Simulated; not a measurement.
In DFT-PBE with PAW potentials, CaSe in the rock salt structure (Fm-3m) relaxes to a = 5.958 Å. Ca has 6 nearest neighbours from 2.98 Å (octahedral); Se has 6 nearest neighbours from 2.98 Å (octahedral). Against the elements it lies at -2.03 eV/atom, with no fitted shifts.

It is gapped at this level: 2.08 eV (indirect). The valence maximum lies at Γ and the conduction minimum at X (3 equivalent valleys).

Measured, for comparison: gap (eV) 3.85 [indirect; temperature not stated; as given in arXiv:2211.14644] against 2.08 (no spin–orbit coupling); a (Å) 5.916 [room temperature; as given in M J Lucero, T M Henderson, G E Scuseria, Journal of Physics Condensed Matter (2012), arXiv:1111.4515] against 5.958; ΔH_f (eV/atom) -1.91 [room temperature; 298 K; as given in Amanda Wang, Ryan Kingsbury, Matthew McDermott et al., Scientific Reports (2021), doi:10.1038/s41598-021-94550-5] against -2.03. The calculation is for a static lattice.

The PBE relaxation kept the symmetry of its start. The references are the lowest solids computed at this level, not always the standard phases. Scalar-relativistic: spin–orbit coupling is off unless named, which matters more the heavier the elements.

Potentials: the later of the program's two PAW sets.
